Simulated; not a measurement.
# AlNH₃ (doublet): PBE, r2SCAN, PBE0, B3LYP, wB97M-V, B2PLYP, RPA-PBE over vertical spin and charge gaps, cc-pVTZ

Aim: run AlNH₃ (doublet) with these functionals over vertical spin and charge gaps, and hold them against the top wave-function level at the same points.

The runs use an electronic-structure code, Gaussian basis; cc-pVTZ, all electrons in the functionals, frozen cores in the correlation of double hybrids and RPA.

To be run: PBE, r2SCAN, PBE0, B3LYP, wB97M-V, B2PLYP, RPA-PBE, at charge 0, doublet; charge 0, quartet; charge 1, singlet; charge 1, triplet.

9 further runs of the same task are left out: 4 for a known fault of the program, 5 set aside as unsound or not needed.

## (1) What is computed

The geometry is a PBE0/def2-TZVP stationary point (not a proven minimum).

5 atoms, charge 0, spin multiplicity 2.

Atoms are counted from 1 here; the program's logs count them from 0.

Bond lengths: Al1–N2 1.744 Å, Al1–H3 1.581 Å, Al1–H4 1.581 Å, N2–H5 1.005 Å. Angles: N2–Al1–H3 117.1°, N2–Al1–H4 117.1°, H3–Al1–H4 125.8°, Al1–N2–H5 180.0°.

Coordinates:

```
Al    0.0000    0.0000    0.5851
N     0.0000    0.0000   -1.1592
H     0.0000    1.4073    1.3050
H     0.0000   -1.4073    1.3050
H     0.0000    0.0000   -2.1640
```

No dispersion term is added; wB97M-V holds VV10 nonlocal correlation. B3LYP takes the VWN-RPA correlation.

The geometry shown and the zero of energy belong to the point charge 0, doublet. The yardstick, UCCSDT(Q), and other wave-function levels (R restricted, U unrestricted, valence and pair active spaces) come from earlier runs.

## (2) PBE, charge 0, doublet

in.yaml reads:

```yaml
crystal:
  periodic: [false, false, false]
  atoms:
    - {symbol: Al, position_ang: [0.000000, 0.000000, 0.585096]}
    - {symbol: N, position_ang: [0.000000, 0.000000, -1.159176]}
    - {symbol: H, position_ang: [0.000000, 1.407264, 1.304973]}
    - {symbol: H, position_ang: [0.000000, -1.407264, 1.304973]}
    - {symbol: H, position_ang: [0.000000, 0.000000, -2.164038]}
basis:
  gaussian: {orbitals: cc-pVTZ}
magnetization: {spin_polarized: true, initial_magnetization: 1}
hamiltonian: {xc: {name: PBE}}
output: {orbitals: {seedname: orbitals}}
```

The run is started by

```
$ dft run in.yaml --threads 2 --pin off --events-out ev --progress --plain --max-ram 16896MiB --backend cuda --devices 0, --max-vram 18GiB
```

Standard output (excerpt; [...] marks lines left out):

```text
Functional definition: PBE
  name "PBE"
  cite "Perdew, Burke & Ernzerhof, Phys. Rev. Lett. 77, 3865 (1996) doi:10.1103/PhysRevLett.77.3865"
  parent pbe
[...]
628 factors; their error is unknown
[...]
mean field -8128.94135822 eV, -298.7330849201 hartree, gradient 1.3e-5 eV, S^2 0.755187; 4 other end points of the search recorded, 0 dependent functions left out
reference -8128.94139874 eV, -298.7330864093 hartree; 12, 11 occupied and 94, 95 virtual orbitals, 628 factors
Total energy: -8128.94139874 eV, -298.7330864093 hartree
```

It took 8.5 s on 1 × H100 (card shared with other runs) with 2 threads of AMD EPYC 7R13, shared host; peak host memory 0.79 GiB.

From the report: ⟨S²⟩ of the determinant 0.755 (pure doublet: 0.75).

## (3) PBE, charge 0, quartet

Changes to in.yaml since step 2:

```diff
@@ -10,3 +10,3 @@
   gaussian: {orbitals: cc-pVTZ}
-magnetization: {spin_polarized: true, initial_magnetization: 1}
+magnetization: {spin_polarized: true, initial_magnetization: 3}
 hamiltonian: {xc: {name: PBE}}
```

Same command.

Standard output (excerpt; [...] marks lines left out):

```text
Functional definition: PBE
  name "PBE"
  cite "Perdew, Burke & Ernzerhof, Phys. Rev. Lett. 77, 3865 (1996) doi:10.1103/PhysRevLett.77.3865"
  parent pbe
[...]
628 factors; their error is unknown
[...]
mean field -8124.59561578 eV, -298.5733818311 hartree, gradient 3.6e-5 eV, S^2 3.757760; 10 other end points of the search recorded, 0 dependent functions left out
reference -8124.59566105 eV, -298.5733834948 hartree; 13, 10 occupied and 93, 96 virtual orbitals, 628 factors
Total energy: -8124.59566105 eV, -298.5733834948 hartree
```

It took 5 s on 1 × H100 (card shared with other runs) with 2 threads of AMD EPYC 7R13, shared host; peak host memory 0.8 GiB.

From the report: ⟨S²⟩ of the determinant 3.758 (pure quartet: 3.75).

From charge 0, doublet: +100.2 kcal/mol.

## (4) PBE, charge 1, singlet

Changes to in.yaml since step 3:

```diff
@@ -10,3 +10,4 @@
   gaussian: {orbitals: cc-pVTZ}
-magnetization: {spin_polarized: true, initial_magnetization: 3}
+total_charge: 1
+magnetization: {spin_polarized: true, initial_magnetization: 0}
 hamiltonian: {xc: {name: PBE}}
```

The run is started by

```
$ dft run in.yaml --threads 1 --pin off --events-out ev --progress --plain --max-ram 2816MiB --backend cpu
```

Standard output (excerpt; [...] marks lines left out):

```text
Functional definition: PBE
  name "PBE"
  cite "Perdew, Burke & Ernzerhof, Phys. Rev. Lett. 77, 3865 (1996) doi:10.1103/PhysRevLett.77.3865"
  parent pbe
[...]
628 factors; their error is unknown
[...]
mean field -8119.13931567 eV, -298.3728665005 hartree, gradient 2.5e-6 eV, S^2 0.845692; 19 other end points of the search recorded, 0 dependent functions left out
reference -8119.13935603 eV, -298.3728679836 hartree; 11, 11 occupied and 95, 95 virtual orbitals, 628 factors
Total energy: -8119.13935603 eV, -298.3728679836 hartree
```

Run time: 19 s. Hardware: 1 thread of AMD EPYC 7R13, shared host.

From the report: ⟨S²⟩ of the determinant 0.846 (pure singlet: 0.00). The determinant is far from a pure spin state, so its energy mixes those of several spin states (harmless only where they are near-degenerate, as at dissociation).

From charge 0, doublet: +226.0 kcal/mol.

## (5) PBE, charge 1, triplet

Changes to in.yaml since step 4:

```diff
@@ -11,3 +11,3 @@
 total_charge: 1
-magnetization: {spin_polarized: true, initial_magnetization: 0}
+magnetization: {spin_polarized: true, initial_magnetization: 2}
 hamiltonian: {xc: {name: PBE}}
```

The run is started by

```
$ dft run in.yaml --threads 2 --pin off --events-out ev --progress --plain --max-ram 16896MiB --backend cuda --devices 0, --max-vram 18GiB
```

Standard output (excerpt; [...] marks lines left out):

```text
Functional definition: PBE
  name "PBE"
  cite "Perdew, Burke & Ernzerhof, Phys. Rev. Lett. 77, 3865 (1996) doi:10.1103/PhysRevLett.77.3865"
  parent pbe
[...]
628 factors; their error is unknown
[...]
mean field -8119.40349164 eV, -298.3825747883 hartree, gradient 3.0e-5 eV, S^2 2.008331; 6 other end points of the search recorded, 0 dependent functions left out
reference -8119.40353167 eV, -298.3825762595 hartree; 12, 10 occupied and 94, 96 virtual orbitals, 628 factors
Total energy: -8119.40353167 eV, -298.3825762595 hartree
```

Run time: 3.2 s. Hardware: 1 × H100 (card shared with other runs) with 2 threads of AMD EPYC 7R13, shared host; peak host memory 0.79 GiB.

From the report: ⟨S²⟩ of the determinant 2.008 (pure triplet: 2.00).

From charge 0, doublet: +219.9 kcal/mol.

## (6) r2SCAN, charge 0, doublet

Changes to in.yaml since step 5:

```diff
@@ -10,5 +10,3 @@
   gaussian: {orbitals: cc-pVTZ}
-total_charge: 1
-magnetization: {spin_polarized: true, initial_magnetization: 2}
-hamiltonian: {xc: {name: PBE}}
-output: {orbitals: {seedname: orbitals}}
+magnetization: {spin_polarized: true, initial_magnetization: 1}
+hamiltonian: {xc: {name: r2SCAN}}
```

The command is unchanged.

Standard output (excerpt; [...] marks lines left out):

```text
Functional definition: r2SCAN
  name "r2SCAN"
  cite "Furness, Kaplan, Ning, Perdew & Sun, J. Phys. Chem. Lett. 11, 8208 (2020) doi:10.1021/acs.jpclett.0c02405"
  cite "Furness, Kaplan, Ning, Perdew & Sun, J. Phys. Chem. Lett. 11, 9248 (2020) doi:10.1021/acs.jpclett.0c03077"
  parent r2scan
[...]
628 factors; their error is unknown
[...]
mean field -8133.21051447 eV, -298.8899735186 hartree, gradient 5.1e-6 eV, S^2 0.758306; 1 other end points of the search recorded, 0 dependent functions left out
reference -8133.21053083 eV, -298.8899741200 hartree; 12, 11 occupied and 94, 95 virtual orbitals, 628 factors
Total energy: -8133.21053083 eV, -298.8899741200 hartree
```

Wall time 7 s (1 × H100 (card shared with other runs) with 2 threads of AMD EPYC 7R13, shared host); peak host memory 0.81 GiB.

From the report: ⟨S²⟩ of the determinant 0.758 (pure doublet: 0.75).

## (7) r2SCAN, charge 0, quartet

Changes to in.yaml since step 6:

```diff
@@ -10,3 +10,4 @@
   gaussian: {orbitals: cc-pVTZ}
-magnetization: {spin_polarized: true, initial_magnetization: 1}
+magnetization: {spin_polarized: true, initial_magnetization: 3}
 hamiltonian: {xc: {name: r2SCAN}}
+output: {forces: true}
```

Same command.

Standard output:

```text
Functional definition: r2SCAN
  name "r2SCAN"
  cite "Furness, Kaplan, Ning, Perdew & Sun, J. Phys. Chem. Lett. 11, 8208 (2020) doi:10.1021/acs.jpclett.0c02405"
  cite "Furness, Kaplan, Ning, Perdew & Sun, J. Phys. Chem. Lett. 11, 9248 (2020) doi:10.1021/acs.jpclett.0c03077"
  parent r2scan
  parameter k0 = 0.174
  parameter k1 = 0.065
  parameter a1 = 4.9479
  exchange = r2scan_x(k0 = k0, k1 = k1, a1 = a1)
  correlation = r2scan_c
628 factors; their error is unknown
mean field evaluation 1: about -8126.2402 eV, gradient 2.5e1 eV
mean field evaluation 2: about -8121.2840 eV, gradient 3.7e1 eV
mean field evaluation 4: about -8128.2858 eV, gradient 8.1e0 eV
mean field evaluation 8: about -8128.8061 eV, gradient 1.6e-1 eV
mean field evaluation 16: about -8128.8062 eV, gradient 6.0e-5 eV
mean field -8128.80617348 eV, -298.7281169728 hartree, gradient 1.6e-5 eV, S^2 3.767265; 1 other end points of the search recorded, 0 dependent functions left out
the calculation of the forces begins
reference -8128.80619093 eV, -298.7281176138 hartree; 13, 10 occupied and 93, 96 virtual orbitals, 628 factors
Total energy: -8128.80619093 eV, -298.7281176138 hartree
Atom 0 at     0.000000     0.000000     0.585096 Å, force    -0.000000    -0.000000     3.252393 eV/Å
Atom 1 at     0.000000     0.000000    -1.159176 Å, force    -0.000000    -0.000000    -2.853549 eV/Å
Atom 2 at     0.000000     1.407264     1.304973 Å, force     0.000000     0.319537    -0.003935 eV/Å
Atom 3 at     0.000000    -1.407264     1.304973 Å, force     0.000000    -0.319537    -0.003935 eV/Å
Atom 4 at     0.000000     0.000000    -2.164038 Å, force    -0.000000     0.000000    -0.390974 eV/Å
Dipole moment:     0.000000     0.000000    -0.804095 e Å
```

Wall time 3.3 s (1 × H100 (card shared with other runs) with 2 threads of AMD EPYC 7R13, shared host); peak host memory 0.82 GiB.

From the report: ⟨S²⟩ of the determinant 3.767 (pure quartet: 3.75).

From charge 0, doublet: +101.6 kcal/mol.

## (8) r2SCAN, charge 1, singlet

Changes to in.yaml since step 7:

```diff
@@ -10,3 +10,4 @@
   gaussian: {orbitals: cc-pVTZ}
-magnetization: {spin_polarized: true, initial_magnetization: 3}
+total_charge: 1
+magnetization: {spin_polarized: true, initial_magnetization: 0}
 hamiltonian: {xc: {name: r2SCAN}}
```

The run is started by

```
$ dft run in.yaml --threads 1 --pin off --events-out ev --progress --plain --max-ram 2816MiB --backend cpu
```

Standard output:

```text
Functional definition: r2SCAN
  name "r2SCAN"
  cite "Furness, Kaplan, Ning, Perdew & Sun, J. Phys. Chem. Lett. 11, 8208 (2020) doi:10.1021/acs.jpclett.0c02405"
  cite "Furness, Kaplan, Ning, Perdew & Sun, J. Phys. Chem. Lett. 11, 9248 (2020) doi:10.1021/acs.jpclett.0c03077"
  parent r2scan
  parameter k0 = 0.174
  parameter k1 = 0.065
  parameter a1 = 4.9479
  exchange = r2scan_x(k0 = k0, k1 = k1, a1 = a1)
  correlation = r2scan_c
628 factors; their error is unknown
mean field evaluation 1: about -8083.0228 eV, gradient 8.5e1 eV
mean field evaluation 2: about -7825.7593 eV, gradient 1.3e2 eV
mean field evaluation 4: about -8098.3701 eV, gradient 5.5e1 eV
mean field evaluation 8: about -8122.3878 eV, gradient 3.4e0 eV
mean field evaluation 16: about -8122.4851 eV, gradient 1.1e-2 eV
mean field evaluation 32: about -8123.2869 eV, gradient 3.1e-1 eV
mean field evaluation 64: about -8122.4934 eV, gradient 9.9e-3 eV
mean field evaluation 96: about -8121.8131 eV, gradient 1.7e0 eV
mean field evaluation 128: about -8122.7721 eV, gradient 1.9e-4 eV
mean field evaluation 160: about -8120.3286 eV, gradient 2.5e0 eV
mean field -8123.30381296 eV, -298.5259089531 hartree, gradient 2.0e-7 eV, S^2 0.966721; 15 other end points of the search recorded, 0 dependent functions left out
the calculation of the forces begins
reference -8123.30382798 eV, -298.5259095053 hartree; 11, 11 occupied and 95, 95 virtual orbitals, 628 factors
Total energy: -8123.30382798 eV, -298.5259095053 hartree
Atom 0 at     0.000000     0.000000     0.585096 Å, force     0.000000    -0.000000     1.915677 eV/Å
Atom 1 at     0.000000     0.000000    -1.159176 Å, force     0.000000     0.000000    -1.122233 eV/Å
Atom 2 at     0.000000     1.407264     1.304973 Å, force     0.000000     0.251619    -0.053087 eV/Å
Atom 3 at     0.000000    -1.407264     1.304973 Å, force    -0.000000    -0.251619    -0.053087 eV/Å
Atom 4 at     0.000000     0.000000    -2.164038 Å, force    -0.000000    -0.000000    -0.687269 eV/Å
Dipole moment:     0.000000     0.000000    -0.196447 e Å
```

It took 41 s on 1 thread of AMD EPYC 7R13, shared host; peak memory 0.28 GiB.

From the report: ⟨S²⟩ of the determinant 0.967 (pure singlet: 0.00). The determinant is far from a pure spin state, so its energy mixes those of several spin states (harmless only where they are near-degenerate, as at dissociation).

From charge 0, doublet: +228.5 kcal/mol.

## (9) r2SCAN, charge 1, triplet

Changes to in.yaml since step 8:

```diff
@@ -11,3 +11,3 @@
 total_charge: 1
-magnetization: {spin_polarized: true, initial_magnetization: 0}
+magnetization: {spin_polarized: true, initial_magnetization: 2}
 hamiltonian: {xc: {name: r2SCAN}}
```

The run is started by

```
$ dft run in.yaml --threads 2 --pin off --events-out ev --progress --plain --max-ram 16896MiB --backend cuda --devices 0, --max-vram 18GiB
```

Standard output:

```text
Functional definition: r2SCAN
  name "r2SCAN"
  cite "Furness, Kaplan, Ning, Perdew & Sun, J. Phys. Chem. Lett. 11, 8208 (2020) doi:10.1021/acs.jpclett.0c02405"
  cite "Furness, Kaplan, Ning, Perdew & Sun, J. Phys. Chem. Lett. 11, 9248 (2020) doi:10.1021/acs.jpclett.0c03077"
  parent r2scan
  parameter k0 = 0.174
  parameter k1 = 0.065
  parameter a1 = 4.9479
  exchange = r2scan_x(k0 = k0, k1 = k1, a1 = a1)
  correlation = r2scan_c
628 factors; their error is unknown
mean field evaluation 1: about -8084.3834 eV, gradient 8.5e1 eV
mean field evaluation 2: about -7889.0812 eV, gradient 1.3e2 eV
mean field evaluation 4: about -8102.1642 eV, gradient 5.2e1 eV
mean field evaluation 8: about -8123.6033 eV, gradient 2.5e0 eV
mean field evaluation 16: about -8123.6361 eV, gradient 2.2e-3 eV
mean field evaluation 32: about -8121.3987 eV, gradient 9.2e0 eV
mean field evaluation 64: about -8122.8225 eV, gradient 4.1e0 eV
mean field -8123.63605291 eV, -298.5381185461 hartree, gradient 1.7e-5 eV, S^2 2.018458; 7 other end points of the search recorded, 0 dependent functions left out
the calculation of the forces begins
reference -8123.63606771 eV, -298.5381190902 hartree; 12, 10 occupied and 94, 96 virtual orbitals, 628 factors
Total energy: -8123.63606771 eV, -298.5381190902 hartree
Atom 0 at     0.000000     0.000000     0.585096 Å, force     0.000000     0.000000     2.665340 eV/Å
Atom 1 at     0.000000     0.000000    -1.159176 Å, force     0.000000     0.000000    -1.633139 eV/Å
Atom 2 at     0.000000     1.407264     1.304973 Å, force    -0.000000     0.177417    -0.127993 eV/Å
Atom 3 at     0.000000    -1.407264     1.304973 Å, force    -0.000000    -0.177417    -0.127993 eV/Å
Atom 4 at     0.000000     0.000000    -2.164038 Å, force    -0.000000    -0.000000    -0.776216 eV/Å
Dipole moment:     0.000000     0.000000    -0.305445 e Å
```

Run time: 10 s. Hardware: 1 × H100 (card shared with other runs) with 2 threads of AMD EPYC 7R13, shared host; peak host memory 0.82 GiB.

From the report: ⟨S²⟩ of the determinant 2.018 (pure triplet: 2.00).

From charge 0, doublet: +220.8 kcal/mol.

## (10) PBE0, charge 0, doublet

Changes to in.yaml since step 9:

```diff
@@ -10,5 +10,4 @@
   gaussian: {orbitals: cc-pVTZ}
-total_charge: 1
-magnetization: {spin_polarized: true, initial_magnetization: 2}
-hamiltonian: {xc: {name: r2SCAN}}
-output: {forces: true}
+magnetization: {spin_polarized: true, initial_magnetization: 1}
+hamiltonian: {xc: {name: PBE0}}
+output: {orbitals: {seedname: orbitals}}
```

Launched as before.

Standard output (excerpt; [...] marks lines left out):

```text
Functional definition: PBE0
  name "PBE0"
  cite "Adamo & Barone, J. Chem. Phys. 110, 6158 (1999) doi:10.1063/1.478522"
  cite "Perdew, Burke & Ernzerhof, Phys. Rev. Lett. 77, 3865 (1996) doi:10.1103/PhysRevLett.77.3865"
  parent pbe
[...]
643 factors; their error is unknown
[...]
mean field -8129.74734587 eV, -298.7627044201 hartree, gradient 1.4e-5 eV, S^2 0.756269; 1 other end points of the search recorded, 0 dependent functions left out
reference -8129.74737732 eV, -298.7627055759 hartree; 12, 11 occupied and 94, 95 virtual orbitals, 643 factors
Total energy: -8129.74737732 eV, -298.7627055759 hartree
```

It took 7 s on 1 × H100 (card shared with other runs) with 2 threads of AMD EPYC 7R13, shared host; peak host memory 0.81 GiB.

From the report: ⟨S²⟩ of the determinant 0.756 (pure doublet: 0.75).

## (11) PBE0, charge 0, quartet

Changes to in.yaml since step 10:

```diff
@@ -10,4 +10,4 @@
   gaussian: {orbitals: cc-pVTZ}
-magnetization: {spin_polarized: true, initial_magnetization: 1}
+magnetization: {spin_polarized: true, initial_magnetization: 3}
 hamiltonian: {xc: {name: PBE0}}
-output: {orbitals: {seedname: orbitals}}
+output: {forces: true, orbitals: {seedname: orbitals}}
```

Same command.

Standard output (excerpt; [...] marks lines left out):

```text
Functional definition: PBE0
  name "PBE0"
  cite "Adamo & Barone, J. Chem. Phys. 110, 6158 (1999) doi:10.1063/1.478522"
  cite "Perdew, Burke & Ernzerhof, Phys. Rev. Lett. 77, 3865 (1996) doi:10.1103/PhysRevLett.77.3865"
  parent pbe
[...]
643 factors; their error is unknown
[...]
mean field -8125.19209248 eV, -298.5953019455 hartree, gradient 1.3e-5 eV, S^2 3.764130; 1 other end points of the search recorded, 0 dependent functions left out
[...]
Atom 1 at     0.000000     0.000000    -1.159176 Å, force     0.000000     0.000000    -3.049321 eV/Å
Atom 2 at     0.000000     1.407264     1.304973 Å, force     0.000000     0.309316    -0.096765 eV/Å
Atom 3 at     0.000000    -1.407264     1.304973 Å, force     0.000000    -0.309316    -0.096765 eV/Å
Atom 4 at     0.000000     0.000000    -2.164038 Å, force    -0.000000    -0.000000    -0.399754 eV/Å
Dipole moment:     0.000000     0.000000    -0.878002 e Å
```

It took 2.8 s on 1 × H100 (card shared with other runs) with 2 threads of AMD EPYC 7R13, shared host; peak host memory 0.82 GiB.

From the report: ⟨S²⟩ of the determinant 3.764 (pure quartet: 3.75).

From charge 0, doublet: +105.0 kcal/mol.

The fields below are evaluated on a grid from the run's orbitals.

Frontier orbitals at PBE0/cc-pVTZ (alpha spin), with the share of their density that lies nearest to each atom:

```
orbital  energy (eV)                                   lies on
 HOMO-1        -8.95           H3, H4 about 43 % each; Al1 8 %
   HOMO        -3.14  Al1 54 %; H3, H4 about 18 % each; N2 8 %
   LUMO        -0.50                H5 32 %; Al1 27 %; N2 19 %
```

ELF in a plane through or near 5 of the atoms.

Ten even steps from '0' (0.00) to '9' (1.00):
```
0000000000000000000000000000
0000000000000000000000000000
0000000000000000111000000000
0000000000000014788630000000
0000000000000058999982000000
0000000000000069999994100000
0000000002221169999996100000
0000002335664247999994000000
0000146777788402258851000000
0000379997239468611210000000
0000379997239468611210000000
0000146777788402258851000000
0000002335664247999994000000
0000000002221169999996100000
0000000000000069999994100000
0000000000000058999982000000
0000000000000014788630000000
0000000000000000111000000000
0000000000000000000000000000
0000000000000000000000000000
```
The map spans 9.5 Å across and 8.0 Å up, centred on the molecule. Atoms in the plane (x, y in Å): Al1 (0.6, 0.0), N2 (-1.1, 0.0), H3 (1.3, 1.4), H4 (1.3, -1.4), H5 (-2.1, 0.0).

log10 of the density (e/Å³) in the same plane.

Ten even steps from ' ' (-4.0) to '@' (1.4):
```
                                                        
                              ..........                
                        ....::::::::::::....            
                    ....::::------==------::..          
              ....::::::::--====++++++==----::..        
            ....::::------====++******++==--::..        
        ....::----==========++**######**++--::::        
        ::----==++++****++++++**######**++----::..      
      ..----==****######******####****++==--::::        
      ..--==++####%%@@%%####%%@@@@##**++==--::..        
      ..--==++####%%@@%%####%%@@@@##**++==--::..        
      ..----==****######******####****++==--::::        
        ::----==++++****++++++**######**++----::..      
        ....::----==========++**######**++--::::        
            ....::::------====++******++==--::..        
              ....::::::::--====++++++==----::..        
                    ....::::------==------::..          
                        ....::::::::::::....            
                              ..........                
                                                        
```
The map spans 9.5 Å across and 8.0 Å up, centred on the molecule. Atoms in the plane (x, y in Å): Al1 (0.6, 0.0), N2 (-1.1, 0.0), H3 (1.3, 1.4), H4 (1.3, -1.4), H5 (-2.1, 0.0).

On the surface of density 0.002 e/bohr³ the electrostatic potential runs from -0.85 V near Al1 to 3.18 V near H5.

The spin density lies nearest to N2 52 %; Al1 20 %; H3, H4 about 12 % each.

(Part 1 of 3 ends here.)
